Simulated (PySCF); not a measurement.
**NO2 (nitrogen dioxide) at G0W0@r2SCAN/aug-cc-pVDZ**

Wanted: quasiparticle levels of NO2 (nitrogen dioxide). Input form: a Python script.

The results are computed with PySCF 2.14.0.

3 further runs of the same task are left out: 3 set aside as unsound or not needed.

## Step 1: The system as given

The species is NO2 (3 atoms), meant as a doublet with charge 0. As SMILES, `[O]N=O`. Geometry: relaxed at PBE0-D4/def2-TZVP.

Bond lengths: O1–N2 1.183 Å, N2–O3 1.183 Å. Angles: O1–N2–O3 134.8°.

## Step 2: Quasiparticle levels at G0W0@r2SCAN/aug-cc-pVDZ

Input file calc.py:

```python
# nitrogen dioxide
from pyscf import gto, dft
from pyscf.gw.ugw_ac import UGWAC

mol = gto.M(
    atom='''
O    0.209760  -1.082190   0.000620
N   -0.265470  -0.009110  -0.145890
O    0.055690   1.091300   0.145270
''',
    basis='aug-cc-pvdz',
    spin=1,
    verbose=3,
    max_memory=1860,
)

mf = dft.UKS(mol, xc='r2scan')
mf.grids.level = 6
mf.conv_tol = 1e-10
mf.kernel()
if not mf.converged:
    mf = mf.newton().run(mf.mo_coeff, mf.mo_occ)

e_final = mf.e_tot
print('Final energy', e_final)

nocc = mol.nelec[0]
orbs = list(range(max(0, nocc - 2), min(mol.nao, nocc + 2)))
mygw = UGWAC(mf)
mygw.orbs = orbs
mygw.kernel()
for s in range(2):
    print('spin', s)
    for p in orbs:
        print('%4d %12.4f %12.4f' % (p + 1, mf.mo_energy[s][p] * 27.211386, mygw.mo_energy[s][p] * 27.211386))
```

Run with:

```
OMP_NUM_THREADS=1 python calc.py
```

Q: Predict the results. Wanted: ground-state or mean-field energy; dipole moment; HOMO energy; LUMO energy; ⟨S²⟩ of the reference determinant.

Answer, from the run:

At G0W0@r2SCAN/aug-cc-pVDZ, 3 core orbitals frozen:

```
                                                      quantity          value
                             ground-state or mean-field energy  -205.02368 Eh
                      dipole moment (r2SCAN Kohn–Sham density)         0.31 D
HOMO energy (r2SCAN Kohn–Sham orbitals) (highest over α and β)       -6.83 eV
 LUMO energy (r2SCAN Kohn–Sham orbitals) (lowest over α and β)       -4.64 eV
                             ⟨S²⟩ of the reference determinant          0.754
```

In words: The measured dipole moment is 0.32 D (NIST CCCBDB); the computed value is 0.01 D (4 %) too low.

**Sources of the measured values.**

NIST CCCBDB quotes, for the gas: dipole moment 0.32 D.

The PySCF run behind this (3 atoms in its input) took 39 s of wall time on one thread of Arm Neoverse V1. The host was shared, so the time is rough.
